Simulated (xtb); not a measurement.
# C3H6S (thietane) at GFN1-xTB

Aim: a geometry optimisation of C3H6S (thietane). 

The results are computed with xtb 6.7.1 later snapshot.

6 further runs of the same task are left out: 6 set aside as unsound or not needed.

## 1. The molecule

C3H6S: 10 atoms, total charge 0, spin state singlet. As SMILES, `C1CSC1`. Geometry: relaxed at GFN2-xTB. The run starts from this shape.

Bond lengths: C1–C2 1.530 Å, C2–S3 1.833 Å, C1–C4 1.530 Å, S3–C4 1.834 Å, C1–H5 1.090 Å, C1–H6 1.089 Å, C2–H7 1.088 Å, C2–H8 1.087 Å, C4–H9 1.087 Å, C4–H10 1.088 Å. Some angles: C1–C2–S3 92.5°, C2–C1–C4 96.3°, C2–S3–C4 76.9°, C1–C4–S3 92.5°, C1–C2–H7 114.3°, C1–C2–H8 116.0°, S3–C2–H7 110.4°, S3–C2–H8 112.6°, C2–C1–H5 114.2°, C2–C1–H6 111.7°.

## 2. A structure relaxation at GFN1-xTB

Input file .CHRG:

```
0
```

Input file .UHF:

```
0
```

Input file coord:

```
$coord
     -1.018184435948      0.765452464041     -0.519939245930  c
     -0.533753143901     -2.084197840111     -0.562495878256  c
      2.026617885094     -1.837418505496      1.758409056226  s
      1.352911624403      1.470339205788      0.975212063874  c
     -1.125728749701      1.630417905805     -2.385817026863  h
     -2.734244729721      1.230155015348      0.517614882796  h
      0.188235619274     -2.794753760232     -2.352727922420  h
     -2.078453072692     -3.271323791601      0.091065901946  h
      1.052142814408      2.629648388723      2.643972512748  h
      2.870456188784      2.261680917736     -0.165294344121  h
$end
```

Command:

```bash
$ xtb coord -o vtight --gfn 1 | tee xtb.out
```

What values should one expect? Wanted: total energy at the end; dipole moment; HOMO energy; LUMO energy; HOMO–LUMO gap; dispersion energy.

**Answer.** As computed:

At GFN1-xTB:

```
               quantity         value
total energy at the end  -13.25430 Eh
          dipole moment        1.56 D
            HOMO energy     -10.55 eV
            LUMO energy      -5.80 eV
          HOMO–LUMO gap       4.75 eV
      dispersion energy  -8.32 kJ/mol
```

**Reading.** At the final geometry: Bond lengths: C1–C2 1.535 Å, C2–S3 1.825 Å, C1–C4 1.535 Å, S3–C4 1.825 Å, C1–H5 1.093 Å, C1–H6 1.093 Å, C2–H7 1.091 Å, C2–H8 1.091 Å, C4–H9 1.091 Å, C4–H10 1.091 Å. Some angles: C1–C2–S3 92.7°, C2–C1–C4 96.8°, C2–S3–C4 77.9°, C1–C4–S3 92.7°, C1–C2–H7 114.2°, C1–C2–H8 114.2°, S3–C2–H7 112.9°, S3–C2–H8 112.9°, C2–C1–H5 112.9°, C2–C1–H6 112.9°. The optimisation took 14 steps and changed the energy by -0.020 eV. Mulliken charges run from -0.13 on S3 to +0.03 on H5. The measured dipole moment is 1.85 D (NIST CCCBDB); the computed value is 0.29 D (16 %) too low.

**Sources of the measured values.**

From NIST CCCBDB, for the gas: dipole moment 1.85 D.

Run time: the xtb run behind this (10 atoms in its input) took 0.11 s on one thread of Arm Neoverse V1. The host was shared, so the time is rough.
